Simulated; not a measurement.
# H3O (doublet): one geometry, many settings at distance H1–H2 along a hydrogen transfer = 1.106 Å

What do other methods and options give for H3O (doublet) at this geometry, and how long do they take?

Method: the settings change from run to run; program: unnamed code, Gaussian basis.

5 further runs of the same task are left out: 4 that didn't finish, 1 set aside as unsound or not needed.

### 1 The geometry

The geometry derives from fragments relaxed apart (PBE0/def2-TZVP) and kept rigid, so it is no stationary point. A hydrogen atom is moved between rigid fragments.

4 atoms, charge 0, spin multiplicity 2.

Atoms are counted from 1 here; the program's logs count them from 0.

Bond lengths: H2–O3 1.135 Å, O3–H4 0.973 Å. Angles: H2–O3–H4 105.0°.

As a file:

```
H    -2.0755    0.0498    0.0000
H    -0.9695    0.0498    0.0000
O     0.1655    0.0498    0.0000
H     0.4174   -0.8901    0.0000
```

### 2 CCSD/6-31G

in.yaml reads:

```yaml
crystal:
  periodic: [false, false, false]
  atoms:
    - {symbol: H, position_ang: [-2.075468, 0.049803, 0.000000]}
    - {symbol: H, position_ang: [-0.969468, 0.049803, 0.000000]}
    - {symbol: O, position_ang: [0.165532, 0.049803, 0.000000]}
    - {symbol: H, position_ang: [0.417391, -0.890147, 0.000000]}
basis:
  gaussian: {orbitals: 6-31G}
magnetization: {spin_polarized: false, initial_magnetization: 1}
hamiltonian: {xc: {name: B3LYP}, pseudopotentials: {relativity: none}}
correlation: {method: ccsd, electrons: valence}
accuracy: high
scf: {lower_state_search: off}
```

Run with:

```
$ dft run in.yaml --threads 1 --pin off --events-out ev --progress --plain --max-ram 2393MiB
```

What it wrote, shortened:

```text
Functional definition: B3LYP
  name "B3LYP"
  cite "Stephens, Devlin, Chabalowski & Frisch, J. Phys. Chem. 98, 11623 (1994) doi:10.1021/j100096a001"
  cite "Becke, Phys. Rev. A 38, 3098 (1988) doi:10.1103/PhysRevA.38.3098"
  cite "Lee, Yang & Parr, Phys. Rev. B 37, 785 (1988) doi:10.1103/PhysRevB.37.785"
  cite "Vosko, Wilk & Nusair, Can. J. Phys. 58, 1200 (1980) doi:10.1139/p80-159"
[...]
279 factors; integrals over basis functions are off by at most 7.1e-9 eV
[...]
mean field -2091.89106126 eV, -76.8755785665 hartree, gradient 3.4e-9 eV, S^2 0.750000; 0 other end points of the search recorded, 0 dependent functions left out
1 core orbitals not correlated: weight in the atoms' cores, before any rotation towards them, 1.000 or more for the frozen orbitals, at most 0.000 for the correlated occupied ones
reference -2079.76957690 eV, -76.4301222327 hartree; 5, 4 occupied and 9, 10 virtual orbitals, 279 factors
second order -3.99457400 eV of doubles, -0.28247230 eV of singles
cycle   1  -4.19005474 eV  change    9.0e-2 eV  update   4.8e-2
[...]
cycle  22  -4.38229045 eV  change   4.5e-10 eV  update   1.0e-9
Total energy: -2084.15186736 eV, -76.5911684364 hartree
Checks for a lower state left out: stability, starts, cluster_reference, orbital_swaps, neighbouring_geometries, increment
```

Wall time 0.87 s (1 thread of Arm Neoverse V1, shared host).

From the report: correlation -4.3823 eV; T1 0.025; largest double amplitude 0.06. The orbitals are Kohn-Sham ones, so correlation energy and T1 don't compare with those on Hartree-Fock orbitals.

### 3 CCSD on UHF/6-31G

Changes to in.yaml since step 2:

```diff
@@ -9,6 +9,5 @@
   gaussian: {orbitals: 6-31G}
-magnetization: {spin_polarized: false, initial_magnetization: 1}
-hamiltonian: {xc: {name: B3LYP}, pseudopotentials: {relativity: none}}
+magnetization: {spin_polarized: true, initial_magnetization: 1}
+hamiltonian: {pseudopotentials: {relativity: scalar}}
 correlation: {method: ccsd, electrons: valence}
-accuracy: high
-scf: {lower_state_search: off}
+output: {forces: true}
```

Same command.

What it wrote, shortened:

```text
Functional definition: HF
  name "HF"
  cite "Fock, Z. Phys. 61, 126 (1930) doi:10.1007/BF01340294"
  parent pbe
[...]
171 factors; integrals over basis functions are off by at most 6.1e-4 eV
[...]
mean field -2081.58386868 eV, -76.4967962259 hartree, gradient 2.2e-6 eV, S^2 0.790383; 4 other end points of the search recorded, 0 dependent functions left out
determinant -2081.58386868 eV, -76.4967962259 hartree, with singles and doubles -2085.50642431 eV, -76.6409474862 hartree
determinant -2079.68895641 eV, -76.4271594842 hartree, with singles and doubles -2083.05380081 eV, -76.5508152352 hartree
1 core orbitals not correlated: weight in the atoms' cores, before any rotation towards them, 1.000 or more for the frozen orbitals, at most 0.000 for the correlated occupied ones
reference -2081.58386868 eV, -76.4967962259 hartree; 5, 4 occupied and 9, 10 virtual orbitals, 171 factors
second order -3.61335824 eV of doubles, -0.00000000 eV of singles
cycle   1  -3.92261369 eV  change   -5.8e-5 eV  update   5.6e-4
[...]
cycle   8  -3.92278150 eV  change    1.2e-6 eV  update   6.0e-7
[...]
Total energy: -2085.50665018 eV, -76.6409557870 hartree
Relativity: scalar
Atom 0 at    -2.075468     0.049803     0.000000 Å, force    -0.439217    -0.055352     0.000000 eV/Å
Atom 1 at    -0.969468     0.049803     0.000000 Å, force     2.382846     0.110841     0.000000 eV/Å
Atom 2 at     0.165532     0.049803     0.000000 Å, force    -2.100970     0.524722    -0.000000 eV/Å
Atom 3 at     0.417391    -0.890147     0.000000 Å, force     0.157341    -0.580211     0.000000 eV/Å
Dipole moment:    -0.247674    -0.405481    -0.000000 e Å
```

It took 0.33 s on 1 thread of Arm Neoverse V1, shared host.

From the report: ⟨S²⟩ of the determinant 0.790 (pure doublet: 0.75); correlation -3.9228 eV; T1 0.017; largest double amplitude 0.06.

### 4 NEVPT2(3,2)/6-31G

in.yaml reads:

```yaml
crystal:
  periodic: [false, false, false]
  atoms:
    - {symbol: H, position_ang: [-2.075468, 0.049803, 0.000000]}
    - {symbol: H, position_ang: [-0.969468, 0.049803, 0.000000]}
    - {symbol: O, position_ang: [0.165532, 0.049803, 0.000000]}
    - {symbol: H, position_ang: [0.417391, -0.890147, 0.000000]}
basis:
  gaussian: {orbitals: 6-31G, point_charges: [{charge: 1.00, position_ang: [3.936, 0.061, -0.427]}]}
magnetization: {spin_polarized: false, initial_magnetization: 1}
correlation: {method: sc_nevpt2, electrons: valence, active_space: {window: {electrons: 3, orbitals: 2}}}
```

Same command.

What it wrote:

```text
Functional definition: HF
  name "HF"
  cite "Fock, Z. Phys. 61, 126 (1930) doi:10.1007/BF01340294"
  parent pbe
  exchange = exact_x
  correlation = 0
171 factors; integrals over basis functions are off by at most 6.1e-4 eV
mean field evaluation 1: about -2078.1440 eV, gradient 2.9e1 eV
mean field evaluation 2: about -2078.1455 eV, gradient 2.9e1 eV
mean field evaluation 4: about -2080.2693 eV, gradient 2.4e0 eV
mean field evaluation 8: about -2080.3607 eV, gradient 4.7e-4 eV
mean field evaluation 16: about -2079.3733 eV, gradient 6.4e0 eV
mean field -2080.36067826 eV, -76.4518448069 hartree, gradient 2.3e-6 eV, S^2 0.750000; 1 other end points of the search recorded, 0 dependent functions left out
reference -2080.36067826 eV, -76.4518448069 hartree; 6, 5 occupied and 9, 10 virtual orbitals, 171 factors
state -2080.36067826 eV, -76.4518448069 hartree
state -2080.36067826 eV, -76.4518448069 hartree; corrected -2084.13213957 eV, -76.5904434537 hartree
WARN: 1 active orbitals are nearly empty or full. The corrections depend on them more than the energy does, and are more stable in an active space without them
Total energy: -2084.13213957 eV, -76.5904434537 hartree
```

It took 0.12 s on 1 thread of Arm Neoverse V1, shared host.

From the report: 2 determinants; active occupations 2.00, 1.00. The report marks this result as in doubt.

### 5 CCSDT(Q) on ROHF/def2-SVP

in.yaml reads:

```yaml
crystal:
  periodic: [false, false, false]
  atoms:
    - {symbol: H, position_ang: [-2.075468, 0.049803, 0.000000]}
    - {symbol: H, position_ang: [-0.969468, 0.049803, 0.000000]}
    - {symbol: O, position_ang: [0.165532, 0.049803, 0.000000]}
    - {symbol: H, position_ang: [0.417391, -0.890147, 0.000000]}
basis:
  gaussian: {orbitals: def2-SVP}
magnetization: {spin_polarized: false, initial_magnetization: 1}
hamiltonian: {pseudopotentials: {relativity: scalar}}
correlation: {method: ccsdt_q, electrons: outside_noble_gas}
output: {forces: true}
```

Same command.

What it wrote, shortened:

```text
Functional definition: HF
  name "HF"
  cite "Fock, Z. Phys. 61, 126 (1930) doi:10.1007/BF01340294"
  parent pbe
[...]
469 factors; integrals over basis functions are off by at most 2.0e-7 eV
[...]
mean field -2080.65171867 eV, -76.4625403446 hartree, gradient 9.0e-7 eV, S^2 0.750000; 4 other end points of the search recorded, 0 dependent functions left out
[...]
determinant -2080.65171867 eV, -76.4625403446 hartree, with singles and doubles -2086.90304366 eV, -76.6922723006 hartree
determinant -2078.84412741 eV, -76.3961125912 hartree, with singles and doubles -2084.53559954 eV, -76.6052703340 hartree
1 core orbitals not correlated: weight in the atoms' cores, before any rotation towards them, 1.000 or more for the frozen orbitals, at most 0.000 for the correlated occupied ones
reference -2080.65171867 eV, -76.4625403446 hartree; 5, 4 occupied and 23, 24 virtual orbitals, 469 factors
second order -5.85227379 eV of doubles, -0.06517981 eV of singles
cycle   1  -6.02464639 eV  change   -1.0e-1 eV  update   5.8e-2
[...]
cycle  16  -6.37384653 eV  change   -1.9e-8 eV  update   7.1e-7
perturbative correction -0.01743336 eV, -0.0006406642 hartree
[...]
Total energy: -2087.04299856 eV, -76.6974155484 hartree
Relativity: scalar
Atom 0 at    -2.075468     0.049803     0.000000 Å, force    -0.304599    -0.072300    -0.000000 eV/Å
Atom 1 at    -0.969468     0.049803     0.000000 Å, force     3.090660    -0.223803    -0.000000 eV/Å
Atom 2 at     0.165532     0.049803     0.000000 Å, force    -2.321493     0.214198     0.000000 eV/Å
Atom 3 at     0.417391    -0.890147     0.000000 Å, force    -0.464568     0.081905    -0.000000 eV/Å
Dipole moment:    -0.211939    -0.325047    -0.000000 e Å
```

It took 46 s on 1 thread of Arm Neoverse V1, shared host; peak memory 0.6 GiB.

From the report: correlation -6.3913 eV; T1 0.031; largest double amplitude 0.05.

### 6 All runs side by side

 † marks a result that the program doubts.

| level | correlated | functions | energy (eV) | time |
| --- | --- | --- | --- | --- |
| CCSD/6-31G (on B3LYP orbitals) | valence | 15 | -2084.1519 | 0.87 s |
| CCSD on UHF/6-31G (relativity set) | valence | 15 | -2085.5067 | 0.33 s |
| NEVPT2(3,2)/6-31G (beside a point charge) † | valence | 15 | -2084.1321 | 0.12 s |
| CCSDT(Q) on ROHF/def2-SVP (relativity set) | outside noble gas | 29 | -2087.0430 | 46 s |

### 7 Summary of results

| quantity | value |
| --- | --- |
| runs | 4 |
| quickest | NEVPT2(3,2)/6-31G (beside a point charge) †, 0.12 s |
| slowest | CCSDT(Q) on ROHF/def2-SVP (relativity set), 46 s |

**Reading.** Total energies in different bases, with other cores or another treatment of relativity can't be set against each other. CCSDT(Q) on ROHF/def2-SVP (relativity set) took 384 times as long as NEVPT2(3,2)/6-31G (beside a point charge) †; the jobs differ in more than the method.
